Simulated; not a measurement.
Space group F-43m (No. 216); a = b = c = 5.444 Å, α = β = γ = 90.00°

```json
[
 {"atom": "S", "site": "4d", "symmetry": "-43m", "x": "0.7500", "y": "0.7500", "z": "0.7500"},
 {"atom": "Zn", "site": "4a", "symmetry": "-43m", "x": "0.0000", "y": "0.0000", "z": "0.0000"}
]
```
(The calculation used a cell of 2 atoms; values per cell refer to that cell.)

Another polymorph of this substance is known too; which is more stable was not tested here. Dynamical quadrupoles are not included in the interpolation of the phonons between the solved wave vectors. Unless called populations, κ holds the coherence term between modes besides the Boltzmann populations.

Problem. Estimate the lattice thermal conductivity at 300 K from the linearised phonon Boltzmann equation (three-phonon plus isotope scattering), PBE (third-order constants from a 54-atom supercell out to 5.0 Å, harmonic mesh 6×6×6, k mesh 6×6×6, scattering mesh 17×17×17).

Solution. κ = 37 W/(m K). The result is for a perfect infinite crystal and omits four-phonon processes.

Computed at 300 K against measurement: lattice thermal conductivity 36.6 computed, 27 measured W/(m K) (+36 %; Cormac Toher, Corey Oses, Jose J. Plata et al., Physical Review Materials (2017), arXiv:1611.05714).

The program is a code for electronic structure.
